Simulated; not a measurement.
# Data sheet: Sr₃SbN (DFT)

Sr₃SbN:
```
Sr3SbN
1.0
    5.17886     0.00000     0.00000
    0.00000     5.17886     0.00000
    0.00000     0.00000     5.17886
Sr Sb N
3 1 1
Cartesian
  0.00000   2.58943   2.58943
  2.58943   0.00000   2.58943
  2.58943   2.58943   0.00000
  0.00000   0.00000   0.00000
  2.58943   2.58943   2.58943
```

Space group Pm-3m (No. 221), anti-perovskite; conventional cell a = 5.1789 Å, b = 5.1789 Å, c = 5.1789 Å, α = 90.00°, β = 90.00°, γ = 90.00°.

Method: HSE06 in a plane-wave PAW code. The cell and atoms are relaxed at this level. Other levels are named where they apply.

Cell and energy:

| Item | Value |
|---|---|
| Volume per atom | 27.78 Å³ |
| Density | 4.77 g/cm³ |

Electronic structure:

| Property | Value |
|---|---|
| Band gap | 0.97 eV (direct) |
| Valence-band maximum | at Γ |
| Conduction-band minimum | at Γ |
| Gap with spin–orbit coupling | 0.89 eV (at the special points and the edges found without it) |

Mechanics:

| Quantity | Result |
|---|---|
| Bulk modulus (Birch–Murnaghan fit) | 49.9 GPa |
| Pressure derivative B′ | 4.2 |

Charges:

| Quantity | Result |
|---|---|
| Bader charges | Sr +1.38, Sb -2.07, N -2.06 e |

Measured values beside these (the calculation is for a static lattice, so differences also hold thermal and zero-point effects unless the basis says static lattice):

```tsv
quantity	measured	HSE06	basis and source
gap (eV)	1.15	0.97 (0.89 with spin–orbit coupling)	temperature not stated; phase assumed; as given in arXiv:2404.16494
```

The first step of the workflow began from a Materials Project structure, measured or hypothetical; the Crystallography Open Database copy checked does not list it. Whether it is the stable phase at ambient conditions was not checked. Symmetry was held in the HSE06 relaxation; whether a distortion lowers the energy is not shown. The hybrid was solved on a coarse mesh, the path and, where they were found, the r²SCAN edge points; its band edges are the extreme levels among these. Spin–orbit coupling is left out wherever it is not named.

Potentials: the later of the program's two PAW sets.
